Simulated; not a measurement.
# NO₂ (quartet): wB97M-V, B2PLYP over vertical spin and charge gaps, def2-QZVPP

How well do these functionals follow the top wave-function level for NO₂ (quartet) over vertical spin and charge gaps?

The runs use an electronic-structure code, Gaussian basis; def2-QZVPP, all electrons in the functionals, frozen cores in the correlation of double hybrids and RPA.

To be run: wB97M-V, B2PLYP, at charge 0, quartet; charge 0, doublet; charge 0, sextet; charge 1, triplet; charge 1, quintet.

**1. The system**

The geometry is a PBE0/def2-TZVP stationary point (not a proven minimum).

3 atoms, charge 0, spin multiplicity 4.

Atoms are counted from 1 here; the program's logs count them from 0.

Bond lengths: O1–N2 1.281 Å, N2–O3 1.281 Å. Angles: O1–N2–O3 113.4°.

No dispersion term is added; wB97M-V holds VV10 nonlocal correlation.

The geometry shown and the zero of energy belong to the point charge 0, quartet. The yardstick, UCCSD(T), and other wave-function levels (R restricted, U unrestricted, valence and pair active spaces) come from earlier runs.

**2. wB97M-V, charge 0, quartet**

File in.yaml:

```yaml
crystal:
  periodic: [false, false, false]
  atoms:
    - {symbol: O, position_ang: [0.000000, -0.213966, 1.070604]}
    - {symbol: N, position_ang: [0.000000, 0.488812, 0.000000]}
    - {symbol: O, position_ang: [0.000000, -0.213966, -1.070604]}
basis:
  gaussian: {orbitals: "def2-QZVPP.json"}
magnetization: {spin_polarized: true, initial_magnetization: 3}
hamiltonian: {xc: {name: wB97M-V}}
output: {orbitals: {seedname: orbitals}}
```

Command:

```sh
$ dft run in.yaml --threads 1 --pin off --events-out ev --progress --plain --max-ram 2393MiB
```

The program printed:

```text
Functional definition: wB97M-V
  name "wB97M-V"
  cite "Mardirossian & Head-Gordon, J. Chem. Phys. 144, 214110 (2016) doi:10.1063/1.4952647"
  cite "Becke, J. Chem. Phys. 107, 8554 (1997) doi:10.1063/1.475007"
  cite "Vydrov & Van Voorhis, J. Chem. Phys. 133, 244103 (2010) doi:10.1063/1.3521275"
  # Of w^i u^j: cxij and so on, Table III.
  parameter omega = 0.3/bohr
  parameter cx = 0.15
  parameter cx01 = 1.007
  parameter cx10 = 0.259
  parameter css00 = 0.443
  parameter css04 = -1.437
  parameter css10 = -4.535
  parameter css20 = -3.390
  parameter css43 = 4.278
  parameter cos00 = 1.000
  parameter cos10 = 1.358
  parameter cos20 = 2.924
  parameter cos21 = -8.812
  parameter cos60 = -1.390
  parameter cos61 = 9.142
  parameter b = 6.0
  parameter c = 0.01
  gx(w, u) = 1 - cx + cx01*u + cx10*w
  gss(w, u) = css00 + css04*u^4 + css10*w + css20*w^2 + css43*w^4*u^3
  gos(w, u) = cos00 + cos10*w + (cos20 + cos21*u)*w^2 + (cos60 + cos61*u)*w^6
  exchange = spin_sum(e_x_unif_sr(omega)*gx(b97_w, b97_u_x)) + cx*exact_x_sr(omega) + exact_x_lr(omega)
  correlation = spin_sum(e_c_pw_mod_same_spin*gss(b97_w, b97_u_same))
      + integral(e_c_pw_mod_opposite_spin*gos(b97_w_opposite, b97_u_opposite)) + vv10(b, c)
527 factors; their error is unknown
117 factors; integrals over basis functions are off by at most 8.2e-6 eV
mean field evaluation 1: about -5577.2545 eV, gradient 1.6e1 eV
mean field evaluation 2: about -5577.6028 eV, gradient 1.4e1 eV
mean field evaluation 4: about -5578.1800 eV, gradient 1.0e0 eV
mean field evaluation 8: about -5578.2024 eV, gradient 2.0e-1 eV
mean field evaluation 16: about -5578.2025 eV, gradient 2.0e-4 eV
mean field -5578.20248323 eV, -204.9951602172 hartree, gradient 8.6e-6 eV, S^2 3.760735; 1 other end points of the search recorded, 0 dependent functions left out
reference -5578.20251113 eV, -204.9951612424 hartree; 13, 10 occupied and 158, 161 virtual orbitals, 527 factors
Total energy: -5578.20251113 eV, -204.9951612424 hartree
```

It took 32 s on 1 thread of Arm Neoverse V1, shared host; peak memory 0.42 GiB.

From the report: ⟨S²⟩ of the determinant 3.761 (pure quartet: 3.75).

**3. wB97M-V, charge 0, doublet**

Edit in.yaml of step 2 so:

```diff
@@ -8,3 +8,3 @@
   gaussian: {orbitals: "def2-QZVPP.json"}
-magnetization: {spin_polarized: true, initial_magnetization: 3}
+magnetization: {spin_polarized: true, initial_magnetization: 1}
 hamiltonian: {xc: {name: wB97M-V}}
```

Launched as before.

The program printed:

```text
Functional definition: wB97M-V
  name "wB97M-V"
  cite "Mardirossian & Head-Gordon, J. Chem. Phys. 144, 214110 (2016) doi:10.1063/1.4952647"
  cite "Becke, J. Chem. Phys. 107, 8554 (1997) doi:10.1063/1.475007"
  cite "Vydrov & Van Voorhis, J. Chem. Phys. 133, 244103 (2010) doi:10.1063/1.3521275"
  # Of w^i u^j: cxij and so on, Table III.
  parameter omega = 0.3/bohr
  parameter cx = 0.15
  parameter cx01 = 1.007
  parameter cx10 = 0.259
  parameter css00 = 0.443
  parameter css04 = -1.437
  parameter css10 = -4.535
  parameter css20 = -3.390
  parameter css43 = 4.278
  parameter cos00 = 1.000
  parameter cos10 = 1.358
  parameter cos20 = 2.924
  parameter cos21 = -8.812
  parameter cos60 = -1.390
  parameter cos61 = 9.142
  parameter b = 6.0
  parameter c = 0.01
  gx(w, u) = 1 - cx + cx01*u + cx10*w
  gss(w, u) = css00 + css04*u^4 + css10*w + css20*w^2 + css43*w^4*u^3
  gos(w, u) = cos00 + cos10*w + (cos20 + cos21*u)*w^2 + (cos60 + cos61*u)*w^6
  exchange = spin_sum(e_x_unif_sr(omega)*gx(b97_w, b97_u_x)) + cx*exact_x_sr(omega) + exact_x_lr(omega)
  correlation = spin_sum(e_c_pw_mod_same_spin*gss(b97_w, b97_u_same))
      + integral(e_c_pw_mod_opposite_spin*gos(b97_w_opposite, b97_u_opposite)) + vv10(b, c)
527 factors; their error is unknown
117 factors; integrals over basis functions are off by at most 8.2e-6 eV
mean field evaluation 1: about -5576.8448 eV, gradient 3.4e1 eV
mean field evaluation 2: about -5571.5169 eV, gradient 5.5e1 eV
mean field evaluation 4: about -5580.5527 eV, gradient 8.4e-1 eV
mean field evaluation 8: about -5580.5595 eV, gradient 4.2e-2 eV
mean field evaluation 16: about -5580.5598 eV, gradient 6.2e-3 eV
mean field evaluation 32: about -5580.5635 eV, gradient 3.6e-3 eV
mean field -5580.56350484 eV, -205.0819261612 hartree, gradient 9.3e-6 eV, S^2 0.759864; 5 other end points of the search recorded, 0 dependent functions left out
reference -5580.56353229 eV, -205.0819271697 hartree; 12, 11 occupied and 159, 160 virtual orbitals, 527 factors
Total energy: -5580.56353229 eV, -205.0819271697 hartree
```

Wall time 62 s (1 thread of Arm Neoverse V1, shared host); peak memory 0.45 GiB.

From the report: ⟨S²⟩ of the determinant 0.760 (pure doublet: 0.75).

From charge 0, quartet: -2.361 eV.

**4. wB97M-V, charge 0, sextet**

Edit in.yaml of step 3 so:

```diff
@@ -8,3 +8,3 @@
   gaussian: {orbitals: "def2-QZVPP.json"}
-magnetization: {spin_polarized: true, initial_magnetization: 1}
+magnetization: {spin_polarized: true, initial_magnetization: 5}
 hamiltonian: {xc: {name: wB97M-V}}
```

The command is unchanged.

The program printed:

```text
Functional definition: wB97M-V
  name "wB97M-V"
  cite "Mardirossian & Head-Gordon, J. Chem. Phys. 144, 214110 (2016) doi:10.1063/1.4952647"
  cite "Becke, J. Chem. Phys. 107, 8554 (1997) doi:10.1063/1.475007"
  cite "Vydrov & Van Voorhis, J. Chem. Phys. 133, 244103 (2010) doi:10.1063/1.3521275"
  # Of w^i u^j: cxij and so on, Table III.
  parameter omega = 0.3/bohr
  parameter cx = 0.15
  parameter cx01 = 1.007
  parameter cx10 = 0.259
  parameter css00 = 0.443
  parameter css04 = -1.437
  parameter css10 = -4.535
  parameter css20 = -3.390
  parameter css43 = 4.278
  parameter cos00 = 1.000
  parameter cos10 = 1.358
  parameter cos20 = 2.924
  parameter cos21 = -8.812
  parameter cos60 = -1.390
  parameter cos61 = 9.142
  parameter b = 6.0
  parameter c = 0.01
  gx(w, u) = 1 - cx + cx01*u + cx10*w
  gss(w, u) = css00 + css04*u^4 + css10*w + css20*w^2 + css43*w^4*u^3
  gos(w, u) = cos00 + cos10*w + (cos20 + cos21*u)*w^2 + (cos60 + cos61*u)*w^6
  exchange = spin_sum(e_x_unif_sr(omega)*gx(b97_w, b97_u_x)) + cx*exact_x_sr(omega) + exact_x_lr(omega)
  correlation = spin_sum(e_c_pw_mod_same_spin*gss(b97_w, b97_u_same))
      + integral(e_c_pw_mod_opposite_spin*gos(b97_w_opposite, b97_u_opposite)) + vv10(b, c)
527 factors; their error is unknown
117 factors; integrals over basis functions are off by at most 8.2e-6 eV
mean field evaluation 1: about -5566.1254 eV, gradient 1.4e1 eV
mean field evaluation 2: about -5566.5871 eV, gradient 1.0e1 eV
mean field evaluation 4: about -5566.9796 eV, gradient 9.3e-1 eV
mean field evaluation 8: about -5567.0108 eV, gradient 2.0e-1 eV
mean field evaluation 16: about -5567.0112 eV, gradient 5.8e-4 eV
mean field evaluation 32: about -5567.0171 eV, gradient 3.1e-5 eV
a density is far from that of the atoms, so the factors are made again for it
1161 factors; integrals over basis functions are off by at most 5.9e-4 eV
126 factors; integrals over basis functions are off by at most 7.8e-6 eV
mean field evaluation 64: about -5566.8616 eV, gradient 4.3e-1 eV
mean field -5567.01710429 eV, -204.5841051231 hartree, gradient 1.3e-5 eV, S^2 8.766545; 0 other end points of the search recorded, 0 dependent functions left out
reference -5567.01713145 eV, -204.5841061211 hartree; 14, 9 occupied and 157, 162 virtual orbitals, 1161 factors
Total energy: -5567.01713145 eV, -204.5841061211 hartree
```

Run time: 82 s. Hardware: 1 thread of Arm Neoverse V1, shared host; peak memory 0.53 GiB.

From the report: ⟨S²⟩ of the determinant 8.767 (pure sextet: 8.75).

From charge 0, quartet: +11.185 eV.

**5. wB97M-V, charge 1, triplet**

Edit in.yaml of step 4 so:

```diff
@@ -8,3 +8,4 @@
   gaussian: {orbitals: "def2-QZVPP.json"}
-magnetization: {spin_polarized: true, initial_magnetization: 5}
+total_charge: 1
+magnetization: {spin_polarized: true, initial_magnetization: 2}
 hamiltonian: {xc: {name: wB97M-V}}
```

The command is unchanged.

The program printed:

```text
Functional definition: wB97M-V
  name "wB97M-V"
  cite "Mardirossian & Head-Gordon, J. Chem. Phys. 144, 214110 (2016) doi:10.1063/1.4952647"
  cite "Becke, J. Chem. Phys. 107, 8554 (1997) doi:10.1063/1.475007"
  cite "Vydrov & Van Voorhis, J. Chem. Phys. 133, 244103 (2010) doi:10.1063/1.3521275"
  # Of w^i u^j: cxij and so on, Table III.
  parameter omega = 0.3/bohr
  parameter cx = 0.15
  parameter cx01 = 1.007
  parameter cx10 = 0.259
  parameter css00 = 0.443
  parameter css04 = -1.437
  parameter css10 = -4.535
  parameter css20 = -3.390
  parameter css43 = 4.278
  parameter cos00 = 1.000
  parameter cos10 = 1.358
  parameter cos20 = 2.924
  parameter cos21 = -8.812
  parameter cos60 = -1.390
  parameter cos61 = 9.142
  parameter b = 6.0
  parameter c = 0.01
  gx(w, u) = 1 - cx + cx01*u + cx10*w
  gss(w, u) = css00 + css04*u^4 + css10*w + css20*w^2 + css43*w^4*u^3
  gos(w, u) = cos00 + cos10*w + (cos20 + cos21*u)*w^2 + (cos60 + cos61*u)*w^6
  exchange = spin_sum(e_x_unif_sr(omega)*gx(b97_w, b97_u_x)) + cx*exact_x_sr(omega) + exact_x_lr(omega)
  correlation = spin_sum(e_c_pw_mod_same_spin*gss(b97_w, b97_u_same))
      + integral(e_c_pw_mod_opposite_spin*gos(b97_w_opposite, b97_u_opposite)) + vv10(b, c)
527 factors; their error is unknown
117 factors; integrals over basis functions are off by at most 8.2e-6 eV
mean field evaluation 1: about -5565.5530 eV, gradient 3.0e1 eV
mean field evaluation 2: about -5563.0353 eV, gradient 4.3e1 eV
mean field evaluation 4: about -5568.4125 eV, gradient 1.6e0 eV
mean field evaluation 8: about -5568.4621 eV, gradient 2.3e-1 eV
mean field evaluation 16: about -5568.4622 eV, gradient 2.7e-4 eV
mean field -5568.46220134 eV, -204.6372114601 hartree, gradient 2.2e-5 eV, S^2 2.010280; 1 other end points of the search recorded, 0 dependent functions left out
reference -5568.46222717 eV, -204.6372124091 hartree; 12, 10 occupied and 159, 161 virtual orbitals, 527 factors
Total energy: -5568.46222717 eV, -204.6372124091 hartree
```

Wall time 31 s (1 thread of Arm Neoverse V1, shared host); peak memory 0.42 GiB.

From the report: ⟨S²⟩ of the determinant 2.010 (pure triplet: 2.00).

From charge 0, quartet: +9.740 eV.

**6. wB97M-V, charge 1, quintet**

Edit in.yaml of step 5 so:

```diff
@@ -9,3 +9,3 @@
 total_charge: 1
-magnetization: {spin_polarized: true, initial_magnetization: 2}
+magnetization: {spin_polarized: true, initial_magnetization: 4}
 hamiltonian: {xc: {name: wB97M-V}}
```

The command is unchanged.

The program printed:

```text
Functional definition: wB97M-V
  name "wB97M-V"
  cite "Mardirossian & Head-Gordon, J. Chem. Phys. 144, 214110 (2016) doi:10.1063/1.4952647"
  cite "Becke, J. Chem. Phys. 107, 8554 (1997) doi:10.1063/1.475007"
  cite "Vydrov & Van Voorhis, J. Chem. Phys. 133, 244103 (2010) doi:10.1063/1.3521275"
  # Of w^i u^j: cxij and so on, Table III.
  parameter omega = 0.3/bohr
  parameter cx = 0.15
  parameter cx01 = 1.007
  parameter cx10 = 0.259
  parameter css00 = 0.443
  parameter css04 = -1.437
  parameter css10 = -4.535
  parameter css20 = -3.390
  parameter css43 = 4.278
  parameter cos00 = 1.000
  parameter cos10 = 1.358
  parameter cos20 = 2.924
  parameter cos21 = -8.812
  parameter cos60 = -1.390
  parameter cos61 = 9.142
  parameter b = 6.0
  parameter c = 0.01
  gx(w, u) = 1 - cx + cx01*u + cx10*w
  gss(w, u) = css00 + css04*u^4 + css10*w + css20*w^2 + css43*w^4*u^3
  gos(w, u) = cos00 + cos10*w + (cos20 + cos21*u)*w^2 + (cos60 + cos61*u)*w^6
  exchange = spin_sum(e_x_unif_sr(omega)*gx(b97_w, b97_u_x)) + cx*exact_x_sr(omega) + exact_x_lr(omega)
  correlation = spin_sum(e_c_pw_mod_same_spin*gss(b97_w, b97_u_same))
      + integral(e_c_pw_mod_opposite_spin*gos(b97_w_opposite, b97_u_opposite)) + vv10(b, c)
527 factors; their error is unknown
117 factors; integrals over basis functions are off by at most 8.2e-6 eV
mean field evaluation 1: about -5564.1766 eV, gradient 1.7e1 eV
mean field evaluation 2: about -5564.9997 eV, gradient 6.4e0 eV
mean field evaluation 4: about -5565.1315 eV, gradient 1.4e0 eV
mean field evaluation 8: about -5565.1435 eV, gradient 5.9e-2 eV
mean field evaluation 16: about -5565.1444 eV, gradient 1.5e-4 eV
mean field -5565.14443083 eV, -204.5152856425 hartree, gradient 4.7e-5 eV, S^2 6.015299; 0 other end points of the search recorded, 0 dependent functions left out
reference -5565.14445730 eV, -204.5152866155 hartree; 13, 9 occupied and 158, 162 virtual orbitals, 527 factors
Total energy: -5565.14445730 eV, -204.5152866155 hartree
```

It took 13 s on 1 thread of Arm Neoverse V1, shared host; peak memory 0.33 GiB.

From the report: ⟨S²⟩ of the determinant 6.015 (pure quintet: 6.00).

From charge 0, quartet: +13.058 eV.

(Part 1 of 2 ends here.)
